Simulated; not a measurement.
# HClF radical: geometry and frequencies at several levels

Aim: geometry and frequencies at several levels, for HClF radical, with the cost of each level. Spin multiplicity 2.

Program: an electronic-structure code. Level of theory: the levels named in each step. These are calculated values, not measurements.

## (1) Starting point

Bond lengths: F1–H3 0.933 Å.

As a file:

```xyz
3

F     1.2607   -1.5059    0.8321
Cl   -0.7332    0.8377   -0.4606
H     2.0283   -1.0793    0.5177
```

## (2) A rough first relaxation, PBE-D4/def2-SVP

Input file input.yaml:

```yaml
crystal:
  periodic: [false, false, false]
  atoms:
    - { symbol: F, position_ang: [1.26069, -1.50591, 0.83211] }
    - { symbol: Cl, position_ang: [-0.73324, 0.83766, -0.46063] }
    - { symbol: H, position_ang: [2.02832, -1.07932, 0.51773] }
magnetization:
  spin_polarized: true
  initial_magnetization: 1
basis:
  gaussian: { orbitals: def2-SVP }
hamiltonian:
  xc: pbe
  dispersion: d4
relax:
  f_tol: 0.03
  max_steps: 200
```

Run with:

```console
> dft run input.yaml --threads 1 --pin off --max-ram 2560MiB --backend cpu --events-out ev --progress --plain --runs-dir out
```

After this run come: Relaxation, HF/STO-3G; Frequencies, HF/STO-3G; Relaxation, HF/6-31G*; Frequencies, HF/6-31G*; Relaxation, LDA/def2-SVP; Frequencies, LDA/def2-SVP; Relaxation, PBE-D4/def2-SVP; Frequencies, PBE-D4/def2-SVP; Relaxation, PBE0-D4/def2-TZVPP; Relaxation, MP2/def2-TZVPP; Frequencies, MP2/def2-TZVPP.

Q: Predict the outcome of this session. Wanted: F1–H3 at MP2/def2-TZVPP; frequencies at MP2/def2-TZVPP.

The runs gave:

```
                     quantity            value
      F1–H3 at MP2/def2-TZVPP          0.919 Å
frequencies at MP2/def2-TZVPP  68 to 4139 cm⁻¹
```

What this shows: The F–H distance spreads over 0.045 Å, from HF/6-31G* (shortest) to LDA/def2-SVP. Measured dipole moment of ClFH: 1.9 D (0.4 K; molecule matrix; “Entrance Channel X-HF (X=Cl, Br, and I) Complexes studied by High-Resolution Infrared Laser Spectroscopy in Helium Nanodroplets”, 2006, arxiv:physics/0608168). This calculation gives 1.89 D (-0.7 %). That is MP2/def2-TZVPP. No mode is imaginary, so the geometry is a minimum.

**Sources of the measured values.**

“Entrance Channel X-HF (X=Cl, Br, and I) Complexes studied by High-Resolution Infrared Laser Spectroscopy in Helium Nanodroplets”, 2006, arxiv:physics/0608168 reports, for molecules in a matrix of ClFH at 0.4 K: dipole moment 1.9 D.

Cost: 12 timed runs behind this (inputs of 3 atoms) needed 4 s to 2.1 min of wall time each (median 17 s), on one thread of Intel Xeon at 2.5 GHz (Skylake/Cascade Lake). Among them: LDA/def2-SVP vibrational analysis, 12 s; LDA/def2-SVP relaxation, 12 s; PBE-D4/def2-SVP vibrational analysis, 16 s; MP2/def2-TZVPP vibrational analysis, 75 s; PBE0-D4/def2-TZVPP relaxation, 87 s; MP2/def2-TZVPP relaxation, 2.1 min. The times give a sense of scale, and aren't a controlled comparison. The hosts were shared, and the program was a development build.
